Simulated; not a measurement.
Computed properties of TiSi₂

TiSi2:
```yaml
crystal:
  lattice:
    - [0.00000, 4.13212, 4.28581]
    - [2.40092, 0.00000, 4.28581]
    - [2.40092, 4.13212, 0.00000]
  atoms:
    - { symbol: Ti, position: [0.75000, 0.75000, 0.75000] }
    - { symbol: Ti, position: [0.50000, 0.50000, 0.50000] }
    - { symbol: Si, position: [0.08734, 0.41266, 0.08734] }
    - { symbol: Si, position: [0.41266, 0.08734, 0.41266] }
    - { symbol: Si, position: [0.16266, 0.83734, 0.16266] }
    - { symbol: Si, position: [0.83734, 0.16266, 0.83734] }
```

Space group Fddd (No. 70); conventional cell a = 4.802 Å, b = 8.264 Å, c = 8.572 Å, α = β = γ = 90.00°.

Method: the unnamed program at the PBE level (PAW). Structure relaxed to zero pressure with the same functional. Other levels are named where they apply.

**Cell and energy**

* **Volume per atom**: 14.17 Å³
* **Density**: 4.06 g/cm³
* **Formation energy from the elements (no fitted shifts)**: -0.56 eV/atom

**Electronic structure**

* **Electronic character**: metallic (no gap)
* **Density of states at the Fermi level**: 0.39 states/eV per atom (mean over ±0.08 eV)

**Mechanics**

- Bulk modulus (Birch–Murnaghan fit): 140 GPa
- Pressure derivative B′: 4.4
- Elastic constants (relaxed ions, GPa): C11 = 314, C22 = 310, C33 = 397, C12 = 28.0, C13 = 80.8, C23 = 26.3, C44 = 73.4, C55 = 107, C66 = 114
- Mechanical stability: stable (all eigenvalues of C positive)
- Hill bulk and shear moduli: 142 and 114 GPa
- Young's modulus: 269 GPa
- Poisson's ratio: 0.18
- Debye temperature from the elastic constants: 717 K

**Phonons**

- Highest zone-centre frequency: 426 cm⁻¹
- Zone-centre stability: no imaginary mode at Γ

**Charges**

- Bader charges: Ti +1.15, Si -0.58 e

Measured values beside these (the calculation is for a static lattice, so differences also hold thermal and zero-point effects unless the basis says static lattice):

| quantity | measured | PBE | basis and source |
|---|---|---|---|
| ΔH_f (eV/atom) | -0.59 | -0.56 | room temperature; 298 K; as given in Amanda Wang, Ryan Kingsbury, Matthew McDermott et al., Scientific Reports (2021), doi:10.1038/s41598-021-94550-5 |

The cell was relaxed with PBE under the symmetry of its start. No spin polarisation was allowed. As this level gives no gap, shear constants depend on the k-mesh and smearing (Fermi–Dirac, 0.1 eV here). As this level gives no gap, phonon frequencies hold no LO–TO term and depend on the k-mesh and smearing (Fermi–Dirac, 0.1 eV here). The references are the lowest solids computed at this level, not always the standard phases.

Potentials: the later of the program's two PAW sets.
